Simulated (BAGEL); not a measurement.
**HF/6-31G(d) (density fitting with cc-pvqz-jkfit, spherical functions) run of C3H3NO (isoxazole)**

Aim: the energy change on altering one bond length of C3H3NO (isoxazole) at HF/6-31G* (density fitting with cc-pvqz-jkfit, spherical functions), from 2 runs. 

Program for the calculation: BAGEL 1.2.2.

**What was measured.**

NIST CCCBDB quotes, for the gas: dipole moment 2.9 D.

The results are compared with them further down.

## 1. Starting point

C3H3NO: 8 atoms, total charge 0, spin state singlet. SMILES: `c1cnoc1`. The shape is that of a PBE0-D4/def2-TZVP optimisation.

Bond lengths: C1–C2 1.416 Å, C2–N3 1.302 Å, N3–O4 1.373 Å, C1–C5 1.352 Å, O4–C5 1.333 Å, C1–H6 1.076 Å, C2–H7 1.080 Å, C5–H8 1.079 Å. Some angles: C1–C2–N3 112.0°, C2–C1–C5 102.7°, C2–N3–O4 105.7°, N3–O4–C5 109.2°, C1–C5–O4 110.4°, C1–C2–H7 129.0°, N3–C2–H7 119.0°, C2–C1–H6 128.9°, C5–C1–H6 128.4°, C1–C5–H8 133.5°.

## 2. The energy at HF/6-31G(d) (density fitting with cc-pvqz-jkfit, spherical functions)

Contents of calc.json:

```json
{ "bagel" : [

{
  "title" : "molecule",
  "basis" : "6-31gs.json",
  "df_basis" : "cc-pvqz-jkfit",
  "angstrom" : "true",
  "geometry" : [
    { "atom" : "C", "xyz" : [   -0.448560,    0.323920,    0.550530 ] },
    { "atom" : "C", "xyz" : [    0.930390,    0.004240,    0.565420 ] },
    { "atom" : "N", "xyz" : [    1.319760,   -0.531700,   -0.555820 ] },
    { "atom" : "O", "xyz" : [    0.201800,   -0.582400,   -1.350410 ] },
    { "atom" : "C", "xyz" : [   -0.833500,   -0.073710,   -0.683040 ] },
    { "atom" : "H", "xyz" : [   -1.046700,    0.771910,    1.325180 ] },
    { "atom" : "H", "xyz" : [    1.652480,    0.146850,    1.356160 ] },
    { "atom" : "H", "xyz" : [   -1.775670,   -0.059120,   -1.208020 ] }
  ]
},
{ "title" : "hf" },
{ "title" : "print", "file" : "orbitals.molden", "orbitals" : "true" }

]}
```

The basis set 6-31G* is read from a file made from the Basis Set Exchange's data (not shown).

The run is started by

```
$ BAGEL_NUM_THREADS=1 BAGEL calc.json > calc.out
```

What it wrote:

```text
* using 1 threads per process

  ===============================================================
  ===============================================================

  *** Geometry ***

  { "atom" : "C", "xyz" : [     -0.847656,      0.612120,      1.040351 ] },
  { "atom" : "C", "xyz" : [      1.758182,      0.008012,      1.068489 ] },
  { "atom" : "N", "xyz" : [      2.493985,     -1.004767,     -1.050348 ] },
  { "atom" : "O", "xyz" : [      0.381347,     -1.100576,     -2.551905 ] },
  { "atom" : "C", "xyz" : [     -1.575087,     -0.139292,     -1.290759 ] },
  { "atom" : "H", "xyz" : [     -1.977976,      1.458698,      2.504227 ] },
  { "atom" : "H", "xyz" : [      3.122735,      0.277506,      2.562771 ] },
  { "atom" : "H", "xyz" : [     -3.355530,     -0.111721,     -2.282827 ] },

  Number of auxiliary basis functions:      683

  Since a DF basis is specified, we compute 2- and 3-index integrals:
    o Being stored without compression. Storage requirement is 0.032 GB

  Number of basis functions:       76
  Number of electrons      :       36

    * METHOD: MOLECULE                             0.49

  *** RHF ***

  === Nuclear Repulsion ===
   163.2349378865

      * DIIS with orbital gradients will be used.

  === RHF iteration (6-31gs.json) ===
      0       -244.44539545          0.01699352           0.08
      1       -244.54546744          0.01027633           0.08
      2       -244.58228680          0.00268221           0.08
      3       -244.58568514          0.00069367           0.08
      4       -244.58593204          0.00021132           0.08
      5       -244.58597737          0.00010145           0.08
      6       -244.58599149          0.00006815           0.08
      7       -244.58599758          0.00002030           0.08
      8       -244.58599813          0.00000903           0.08
      9       -244.58599818          0.00000411           0.08
     10       -244.58599819          0.00000166           0.08
     11       -244.58599820          0.00000073           0.08
     12       -244.58599820          0.00000034           0.08
     13       -244.58599820          0.00000017           0.08
     14       -244.58599820          0.00000006           0.08
     15       -244.58599820          0.00000004           0.08
     16       -244.58599820          0.00000002           0.08
     17       -244.58599820          0.00000001           0.08
    * SCF iteration converged.

    * Permanent dipole moment:
           (    0.922604,    -0.529033,    -0.785893) a.u.

    * METHOD: HF                                   1.54

    * METHOD: PRINT                                0.02

  ===============================================================
```

Run time: 2.2 s. Hardware: 1 thread of Arm Neoverse V1, shared host; peak memory 0.13 GiB.

## 3. The distorted shape

Contents of input.json:

```json
{ "bagel": [

{
  "title": "molecule",
  "basis": "6-31gs.json",
  "df_basis": "cc-pvqz-jkfit",
  "angstrom": true,
  "geometry": [
    { "atom": "C", "xyz": [   -1.026220,    0.209834,   -0.082049 ] },
    { "atom": "C", "xyz": [    0.352730,   -0.109846,   -0.067159 ] },
    { "atom": "N", "xyz": [    0.742100,   -0.645786,   -1.188399 ] },
    { "atom": "O", "xyz": [   -0.375860,   -0.696486,   -1.982989 ] },
    { "atom": "C", "xyz": [   -1.411160,   -0.187796,   -1.315619 ] },
    { "atom": "H", "xyz": [   -1.624360,    0.657824,    0.692601 ] },
    { "atom": "H", "xyz": [    1.652480,    0.146850,    1.356160 ] },
    { "atom": "H", "xyz": [   -2.353330,   -0.173206,   -1.840599 ] }
  ]
},
{ "title": "hf" },
{ "title": "print", "file": "orbitals.molden", "orbitals": true }

]}
```

The basis set 6-31G* is read from a file made from the Basis Set Exchange's data (not shown).

The run is started by

```
$ BAGEL_NUM_THREADS=1 BAGEL input.json > input.out
```

What it wrote:

```text
* using 1 threads per process

  ===============================================================
  ===============================================================

  *** Geometry ***

  { "atom" : "C", "xyz" : [     -1.939275,      0.396529,     -0.155050 ] },
  { "atom" : "C", "xyz" : [      0.666563,     -0.207579,     -0.126912 ] },
  { "atom" : "N", "xyz" : [      1.402366,     -1.220359,     -2.245749 ] },
  { "atom" : "O", "xyz" : [     -0.710272,     -1.316168,     -3.747306 ] },
  { "atom" : "C", "xyz" : [     -2.666706,     -0.354883,     -2.486160 ] },
  { "atom" : "H", "xyz" : [     -3.069596,      1.243107,      1.308826 ] },
  { "atom" : "H", "xyz" : [      3.122735,      0.277506,      2.562771 ] },
  { "atom" : "H", "xyz" : [     -4.447149,     -0.327312,     -3.478228 ] },

  Number of auxiliary basis functions:      683

  Since a DF basis is specified, we compute 2- and 3-index integrals:
    o Being stored without compression. Storage requirement is 0.032 GB

  Number of basis functions:       76
  Number of electrons      :       36

    * METHOD: MOLECULE                             0.49

  *** RHF ***

  === Nuclear Repulsion ===
   160.5358455622

      * DIIS with orbital gradients will be used.

  === RHF iteration (6-31gs.json) ===
      0       -244.24669723          0.01813342           0.08
      1       -244.36630541          0.01219241           0.08
      2       -244.42046754          0.00266875           0.08
      3       -244.42427285          0.00102327           0.07
      4       -244.42477010          0.00029760           0.08
      5       -244.42485591          0.00014356           0.07
      6       -244.42488117          0.00009004           0.08
      7       -244.42489337          0.00002313           0.08
      8       -244.42489414          0.00001120           0.08
      9       -244.42489422          0.00000450           0.08
     10       -244.42489424          0.00000170           0.08
     11       -244.42489424          0.00000091           0.08
     12       -244.42489424          0.00000032           0.08
     13       -244.42489424          0.00000013           0.08
     14       -244.42489424          0.00000004           0.08
     15       -244.42489424          0.00000003           0.08
     16       -244.42489424          0.00000001           0.08
     17       -244.42489424          0.00000001           0.08
    * SCF iteration converged.

    * Permanent dipole moment:
           (    1.071646,    -0.507902,    -0.643671) a.u.

    * METHOD: HF                                   1.54

    * METHOD: PRINT                                0.02

  ===============================================================
```

Run time: 2.2 s. Hardware: 1 thread of Arm Neoverse V1, shared host; peak memory 0.13 GiB.

## 4. Outcome

Level: HF/6-31G* (density fitting with cc-pvqz-jkfit, spherical functions).

| quantity | value |
| --- | --- |
| first shape: total energy | -244.58600 Eh |
| first shape: dipole moment | 3.36 D |
| first shape: HOMO energy | -10.03 eV |
| first shape: LUMO energy | 3.83 eV |
| first shape: HOMO–LUMO gap | 13.86 eV |
| distorted shape: total energy | -244.42489 Eh |
| distorted shape: dipole moment | 3.43 D |
| distorted shape: HOMO energy | -10.27 eV |
| distorted shape: LUMO energy | 1.33 eV |
| distorted shape: HOMO–LUMO gap | 11.61 eV |
| energy change with the C2–H7 bond stretched from 1.080 to 1.944 Å | 4.384 eV |

In words: With the C2–H7 bond stretched from 1.080 to 1.944 Å the energy rises by 4.38 eV (423 kJ/mol). The first shape isn't relaxed at this level, so the change isn't measured from a minimum. A restricted reference can't describe the breaking bond well at this length. The measured dipole moment is 2.90 D (NIST CCCBDB); the computed value is 0.46 D (16 %) too high.
